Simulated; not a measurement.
# H2S (triplet): one geometry, many settings at distance H1–H2 along a hydrogen transfer = 0.898 Å

Aim: run H2S (triplet) at one geometry under a spread of methods and options, and see what each costs and gives.

Method: the settings change from run to run; program: unnamed code, Gaussian basis.

7 further runs of the same task are left out: 7 that didn't finish.

## (1) The geometry

The geometry derives from fragments relaxed apart (PBE0/def2-TZVP) and kept rigid, so it is no stationary point. A hydrogen atom is moved between rigid fragments.

3 atoms, charge 0, spin multiplicity 3.

Atoms are counted from 1 here; the program's logs count them from 0.

Bond lengths: H2–S3 1.494 Å.

## (2) NEVPT2(4,5)/6-31G

in.yaml

```yaml
crystal:
  periodic: [false, false, false]
  atoms:
    - {symbol: H, position_ang: [0.000000, 0.000000, -1.096667]}
    - {symbol: H, position_ang: [0.000000, 0.000000, -0.198667]}
    - {symbol: S, position_ang: [0.000000, 0.000000, 1.295333]}
basis:
  gaussian: {orbitals: 6-31G}
magnetization: {spin_polarized: false, initial_magnetization: 2}
hamiltonian: {pseudopotentials: {relativity: scalar}}
correlation: {method: sc_nevpt2, electrons: valence, active_space: {window: {electrons: 4, orbitals: 5}, states: [{multiplicity: 3, weights: [1, 1, 1, 1]}, {multiplicity: 5, weights: [1]}]}}
scf: {lower_state_search: off}
output: {forces: true}
```

Command:

```sh
dft run in.yaml --threads 1 --pin off --events-out ev --progress --plain --max-ram 2393MiB
```

The log of the run (excerpt; [...] marks lines left out):

```text
Functional definition: HF
  name "HF"
  cite "Fock, Z. Phys. 61, 126 (1930) doi:10.1007/BF01340294"
  parent pbe
[...]
324 factors; integrals over basis functions are off by at most 5.8e-8 eV
[...]
mean field -10870.78683006 eV, -399.4940475209 hartree, gradient 3.1e-6 eV, S^2 2.000000; 0 other end points of the search recorded, 0 dependent functions left out
reference -10870.78683006 eV, -399.4940475209 hartree; 10, 8 occupied and 7, 9 virtual orbitals, 324 factors
state -10870.82008991 eV, -399.4952697979 hartree
state -10870.63175917 eV, -399.4883487708 hartree
state -10869.61911406 eV, -399.4511347493 hartree
state -10860.87899058 eV, -399.1299411358 hartree
state -10870.82008991 eV, -399.4952697979 hartree; corrected -10872.15612009 eV, -399.5443680013 hartree
state -10870.63175917 eV, -399.4883487708 hartree; corrected -10872.11773983 eV, -399.5429575527 hartree
state -10869.61911406 eV, -399.4511347493 hartree; corrected -10870.68473632 eV, -399.4902956450 hartree
state -10860.87899058 eV, -399.1299411358 hartree; corrected -10862.42699914 eV, -399.1868294011 hartree
state -10861.77720302 eV, -399.1629498340 hartree
state -10861.77720302 eV, -399.1629498340 hartree; corrected -10863.08642200 eV, -399.2110627441 hartree
[...]
Total energy: -10868.09440348 eV, -399.3951026688 hartree
Relativity: scalar
Atom 0 at     0.000000     0.000000    -1.096667 Å, force     0.000000     0.000000    -1.266842 eV/Å
Atom 1 at     0.000000     0.000000    -0.198667 Å, force    -0.000000    -0.000000    -2.526954 eV/Å
Atom 2 at     0.000000     0.000000     1.295333 Å, force     0.000000     0.000000     3.793796 eV/Å
Dipole moment:     0.000000    -0.000000     0.125226 e Å
Checks for a lower state left out: stability, starts, cluster_reference, orbital_swaps, neighbouring_geometries, increment
```

Wall time 0.48 s (1 thread of Intel Xeon Platinum 8488C, shared host).

From the report: 48 determinants; active occupations (of the averaged states) 1.39, 1.20, 1.00, 0.40, 0.01.

## (3) CCSD/cc-pVTZ

in.yaml

```yaml
crystal:
  periodic: [false, false, false]
  atoms:
    - {symbol: H, position_ang: [0.000000, 0.000000, -1.096667]}
    - {symbol: H, position_ang: [0.000000, 0.000000, -0.198667]}
    - {symbol: S, position_ang: [0.000000, 0.000000, 1.295333]}
basis:
  gaussian: {orbitals: cc-pVTZ}
magnetization: {spin_polarized: true, initial_magnetization: 2}
hamiltonian: {xc: {name: PBE0}}
correlation: {method: ccsd, electrons: outside_noble_gas, diis_vectors: 1}
```

The command is unchanged.

The log of the run (excerpt; [...] marks lines left out):

```text
Functional definition: PBE0
  name "PBE0"
  cite "Adamo & Barone, J. Chem. Phys. 110, 6158 (1999) doi:10.1063/1.478522"
  cite "Perdew, Burke & Ernzerhof, Phys. Rev. Lett. 77, 3865 (1996) doi:10.1103/PhysRevLett.77.3865"
  parent pbe
[...]
344 factors; integrals over basis functions are off by at most 1.3e-3 eV
[...]
mean field -10860.77916092 eV, -399.1262724632 hartree, gradient 6.0e-6 eV, S^2 2.011700; 2 other end points of the search recorded, 0 dependent functions left out
5 core orbitals not correlated: weight in the atoms' cores, before any rotation towards them, 1.000 or more for the frozen orbitals, at most 0.000 for the correlated occupied ones
reference -10846.01598948 eV, -398.5837359198 hartree; 5, 3 occupied and 52, 54 virtual orbitals, 344 factors
second order -4.62208426 eV of doubles, -0.09485147 eV of singles
cycle   1  -5.18483110 eV  change   -4.7e-1 eV  update   4.9e-2
[...]
cycle  12  -5.36712344 eV  change   -3.2e-6 eV  update   6.0e-6
Total energy: -10851.38311292 eV, -398.7809740682 hartree
```

Wall time 1.4 s (1 thread of Intel Xeon Platinum 8488C, shared host).

From the report: ⟨S²⟩ of the determinant 2.012 (pure triplet: 2.00); correlation -5.3671 eV; T1 0.008; largest double amplitude 0.06. The orbitals are Kohn-Sham ones, so correlation energy and T1 don't compare with those on Hartree-Fock orbitals.

## (4) MP2 on ROHF/aug-cc-pVDZ

in.yaml

```yaml
crystal:
  periodic: [false, false, false]
  atoms:
    - {symbol: H, position_ang: [0.000000, 0.000000, -1.096667]}
    - {symbol: H, position_ang: [0.000000, 0.000000, -0.198667]}
    - {symbol: S, position_ang: [0.000000, 0.000000, 1.295333]}
basis:
  gaussian: {orbitals: aug-cc-pVDZ}
magnetization: {spin_polarized: false, initial_magnetization: 2}
correlation: {method: mp2, electrons: valence}
output: {forces: true}
```

Launched as before.

The log of the run (excerpt; [...] marks lines left out):

```text
Functional definition: HF
  name "HF"
  cite "Fock, Z. Phys. 61, 126 (1930) doi:10.1007/BF01340294"
  parent pbe
[...]
448 factors; integrals over basis functions are off by at most 1.0e-3 eV
[...]
mean field -10845.52861262 eV, -398.5658251505 hartree, gradient 2.1e-6 eV, S^2 2.000000; 6 other end points of the search recorded, 0 dependent functions left out
5 core orbitals not correlated: weight in the atoms' cores, before any rotation towards them, 1.000 or more for the frozen orbitals, at most 0.000 for the correlated occupied ones
reference -10845.52861262 eV, -398.5658251505 hartree; 5, 3 occupied and 35, 37 virtual orbitals, 448 factors
second order -3.79305354 eV of doubles, -0.17584350 eV of singles
[...]
Total energy: -10849.49750966 eV, -398.7116794265 hartree
Atom 0 at     0.000000     0.000000    -1.096667 Å, force     0.000000    -0.000000    -0.207713 eV/Å
Atom 1 at     0.000000     0.000000    -0.198667 Å, force     0.000000     0.000000    -1.446190 eV/Å
Atom 2 at     0.000000     0.000000     1.295333 Å, force    -0.000000     0.000000     1.653903 eV/Å
Dipole moment:    -0.000000     0.000000    -0.136951 e Å
```

Run time: 0.6 s. Hardware: 1 thread of Intel Xeon Platinum 8488C, shared host.

## (5) CCSDT/6-31G

in.yaml

```yaml
crystal:
  periodic: [false, false, false]
  atoms:
    - {symbol: H, position_ang: [0.000000, 0.000000, -1.096667]}
    - {symbol: H, position_ang: [0.000000, 0.000000, -0.198667]}
    - {symbol: S, position_ang: [0.000000, 0.000000, 1.295333]}
basis:
  gaussian: {orbitals: 6-31G, point_charges: [{charge: -1.00, position_ang: [3.240, 0.600, 0.219]}]}
magnetization: {spin_polarized: true, initial_magnetization: 2}
hamiltonian: {xc: {name: PBE}}
correlation: {method: ccsdt, electrons: valence, diis_vectors: 2}
output: {forces: true}
```

Same command.

The log of the run (excerpt; [...] marks lines left out):

```text
Functional definition: PBE
  name "PBE"
  cite "Perdew, Burke & Ernzerhof, Phys. Rev. Lett. 77, 3865 (1996) doi:10.1103/PhysRevLett.77.3865"
  parent pbe
[...]
324 factors; integrals over basis functions are off by at most 5.8e-8 eV
[...]
mean field -10858.66619421 eV, -399.0486223688 hartree, gradient 7.8e-6 eV, S^2 2.004275; 6 other end points of the search recorded, 0 dependent functions left out
5 core orbitals not correlated: weight in the atoms' cores, before any rotation towards them, 1.000 or more for the frozen orbitals, at most 0.000 for the correlated occupied ones
reference -10844.76366182 eV, -398.5377137271 hartree; 5, 3 occupied and 7, 9 virtual orbitals, 324 factors
second order -1.19244998 eV of doubles, -0.11154144 eV of singles
cycle   1  -1.54644420 eV  change   -2.4e-1 eV  update   4.0e-2
[...]
cycle  18  -1.67619533 eV  change   -8.0e-8 eV  update   1.0e-7
[...]
Total energy: -10846.43985715 eV, -398.5993127693 hartree
Atom 0 at     0.000000     0.000000    -1.096667 Å, force     0.071025     0.013153     0.149355 eV/Å
Atom 1 at     0.000000     0.000000    -0.198667 Å, force     0.017342     0.003212    -2.969979 eV/Å
Atom 2 at     0.000000     0.000000     1.295333 Å, force     0.122002     0.022593     2.811171 eV/Å
Dipole moment:     0.093504     0.017316    -0.192660 e Å
```

Wall time 1.5 s (1 thread of Intel Xeon Platinum 8488C, shared host).

From the report: ⟨S²⟩ of the determinant 2.004 (pure triplet: 2.00); correlation -1.6762 eV; T1 0.017; largest double amplitude 0.08. The orbitals are Kohn-Sham ones, so correlation energy and T1 don't compare with those on Hartree-Fock orbitals.

## (6) CCSDT on ROHF/STO-3G

in.yaml

```yaml
crystal:
  periodic: [false, false, false]
  atoms:
    - {symbol: H, position_ang: [0.000000, 0.000000, -1.096667]}
    - {symbol: H, position_ang: [0.000000, 0.000000, -0.198667]}
    - {symbol: S, position_ang: [0.000000, 0.000000, 1.295333]}
basis:
  gaussian: {orbitals: STO-3G}
magnetization: {spin_polarized: false, initial_magnetization: 2}
correlation: {method: ccsdt, electrons: outside_noble_gas}
scf: {omitted_lower_state_checks: [cluster_reference]}
```

The command is unchanged.

The log of the run (excerpt; [...] marks lines left out):

```text
Functional definition: HF
  name "HF"
  cite "Fock, Z. Phys. 61, 126 (1930) doi:10.1007/BF01340294"
  parent pbe
[...]
158 factors; integrals over basis functions are off by at most 1.1e-7 eV
[...]
mean field -10726.12118937 eV, -394.1776832831 hartree, gradient 2.8e-6 eV, S^2 2.000000; 9 other end points of the search recorded, 0 dependent functions left out
5 core orbitals not correlated: weight in the atoms' cores, before any rotation towards them, 1.000 or more for the frozen orbitals, at most 0.000 for the correlated occupied ones
reference -10726.12118937 eV, -394.1776832831 hartree; 5, 3 occupied and 1, 3 virtual orbitals, 158 factors
second order -0.47049664 eV of doubles, -0.09895766 eV of singles
cycle   1  -0.77613550 eV  change   -2.0e-1 eV  update   3.9e-2
[...]
cycle  11  -0.89950851 eV  change   -2.4e-8 eV  update   6.0e-8
Total energy: -10727.02069787 eV, -394.2107396110 hartree
Checks for a lower state left out: cluster_reference
```

Run time: 0.24 s. Hardware: 1 thread of Intel Xeon Platinum 8488C, shared host.

From the report: correlation -0.8995 eV; T1 0.022; largest double amplitude 0.11.

## (7) CCSDT(Q)/B on UHF/STO-3G

in.yaml

```yaml
crystal:
  periodic: [false, false, false]
  atoms:
    - {symbol: H, position_ang: [0.000000, 0.000000, -1.096667]}
    - {symbol: H, position_ang: [0.000000, 0.000000, -0.198667]}
    - {symbol: S, position_ang: [0.000000, 0.000000, 1.295333]}
basis:
  gaussian: {orbitals: STO-3G, fitting: {mean_field: def2-universal-jkfit}}
magnetization: {spin_polarized: true, initial_magnetization: 2}
correlation: {method: ccsdt_q_b, electrons: outside_noble_gas}
output: {forces: true}
```

Same command.

The log of the run (excerpt; [...] marks lines left out):

```text
Functional definition: HF
  name "HF"
  cite "Fock, Z. Phys. 61, 126 (1930) doi:10.1007/BF01340294"
  parent pbe
[...]
164 factors; integrals over basis functions are off by at most 8.7e-3 eV
[...]
mean field -10726.36612319 eV, -394.1866844353 hartree, gradient 2.2e-6 eV, S^2 2.030381; 8 other end points of the search recorded, 0 dependent functions left out
determinant -10726.36612319 eV, -394.1866844353 hartree, with singles and doubles -10727.02482491 eV, -394.2108912769 hartree
determinant -10725.41860883 eV, -394.1518639245 hartree, with singles and doubles -10726.01117025 eV, -394.1736401553 hartree
5 core orbitals not correlated: weight in the atoms' cores, before any rotation towards them, 1.000 or more for the frozen orbitals, at most 0.000 for the correlated occupied ones
reference -10726.36612319 eV, -394.1866844353 hartree; 5, 3 occupied and 1, 3 virtual orbitals, 164 factors
second order -0.37440085 eV of doubles, -0.00000000 eV of singles
cycle   1  -0.52205168 eV  change   -1.5e-1 eV  update   3.6e-2
[...]
cycle  10  -0.65979691 eV  change   -7.7e-7 eV  update   3.7e-7
perturbative correction -0.00000000 eV, -0.0000000000 hartree
[...]
Total energy: -10727.02592010 eV, -394.2109315244 hartree
Atom 0 at     0.000000     0.000000    -1.096667 Å, force    -0.000000    -0.000000     0.895948 eV/Å
Atom 1 at     0.000000     0.000000    -0.198667 Å, force     0.000000     0.000000    -4.380965 eV/Å
Atom 2 at     0.000000     0.000000     1.295333 Å, force     0.000000    -0.000000     3.485017 eV/Å
Dipole moment:     0.000000     0.000000     0.017893 e Å
```

Wall time 1.7 s (1 thread of Intel Xeon Platinum 8488C, shared host).

From the report: ⟨S²⟩ of the determinant 2.030 (pure triplet: 2.00); correlation -0.6598 eV; T1 0.009; largest double amplitude 0.10.

## (8) CASSCF(4,4)/cc-pVDZ

in.yaml

```yaml
crystal:
  periodic: [false, false, false]
  atoms:
    - {symbol: H, position_ang: [0.000000, 0.000000, -1.096667]}
    - {symbol: H, position_ang: [0.000000, 0.000000, -0.198667]}
    - {symbol: S, position_ang: [0.000000, 0.000000, 1.295333]}
basis:
  gaussian: {orbitals: cc-pVDZ, point_charges: [{charge: -1.00, position_ang: [3.242, -0.149, -0.031]}]}
magnetization: {spin_polarized: false, initial_magnetization: 2}
hamiltonian: {pseudopotentials: {relativity: scalar}}
correlation: {active_space: {window: {electrons: 4, orbitals: 4}, states: [{multiplicity: 3, weights: [1, 1]}, {multiplicity: 5, weights: [1]}]}}
```

Same command.

The log of the run:

```text
Functional definition: HF
  name "HF"
  cite "Fock, Z. Phys. 61, 126 (1930) doi:10.1007/BF01340294"
  parent pbe
  exchange = exact_x
  correlation = 0
475 factors; integrals over basis functions are off by at most 2.0e-7 eV
mean field evaluation 1: about -10871.5186 eV, gradient 7.1e0 eV
mean field evaluation 2: about -10871.5285 eV, gradient 7.1e0 eV
mean field evaluation 4: about -10871.8163 eV, gradient 5.6e-1 eV
mean field evaluation 8: about -10871.8194 eV, gradient 7.6e-4 eV
mean field evaluation 16: about -10871.6836 eV, gradient 1.6e0 eV
mean field evaluation 32: about -10871.5671 eV, gradient 1.9e-6 eV
mean field evaluation 64: about -10871.5649 eV, gradient 2.7e-1 eV
mean field -10871.81943759 eV, -399.5319951475 hartree, gradient 5.6e-6 eV, S^2 2.000000; 7 other end points of the search recorded, 0 dependent functions left out
reference -10871.81943759 eV, -399.5319951475 hartree; 10, 8 occupied and 18, 20 virtual orbitals, 475 factors
state -10871.68656315 eV, -399.5271121021 hartree
state -10871.43213119 eV, -399.5177619000 hartree
state -10863.58151541 eV, -399.2292570912 hartree
Total energy: -10868.90006992 eV, -399.4247103644 hartree
Relativity: scalar
```

Wall time 0.48 s (1 thread of Intel Xeon Platinum 8488C, shared host).

From the report: 36 determinants; active occupations (of the averaged states) 1.33, 1.33, 1.00, 0.33.

## (9) The runs in one table

| level | correlated | functions | energy (eV) | time |
| --- | --- | --- | --- | --- |
| NEVPT2(4,5)/6-31G (mean of several states, relativity set) | valence | 17 | -10868.0944 | 0.48 s |
| CCSD/cc-pVTZ (on PBE0 orbitals) | outside noble gas | 62 | -10851.3831 | 1.4 s |
| MP2 on ROHF/aug-cc-pVDZ | valence | 45 | -10849.4975 | 0.6 s |
| CCSDT/6-31G (beside a point charge, on PBE orbitals) | valence | 17 | -10846.4399 | 1.5 s |
| CCSDT on ROHF/STO-3G | outside noble gas | 11 | -10727.0207 | 0.24 s |
| CCSDT(Q)/B on UHF/STO-3G | outside noble gas | 11 | -10727.0259 | 1.7 s |
| CASSCF(4,4)/cc-pVDZ (mean of several states, beside a point charge, relativity set) |  | 28 | -10868.9001 | 0.48 s |

## (10) Outcome

```
quantity                            value
    runs                                7
quickest     CCSDT on ROHF/STO-3G, 0.24 s
 slowest  CCSDT(Q)/B on UHF/STO-3G, 1.7 s
```

**Reading.** Total energies in different bases, with other cores or another treatment of relativity can't be set against each other. CCSDT(Q)/B on UHF/STO-3G took 7 times as long as CCSDT on ROHF/STO-3G; the jobs differ in more than the method.
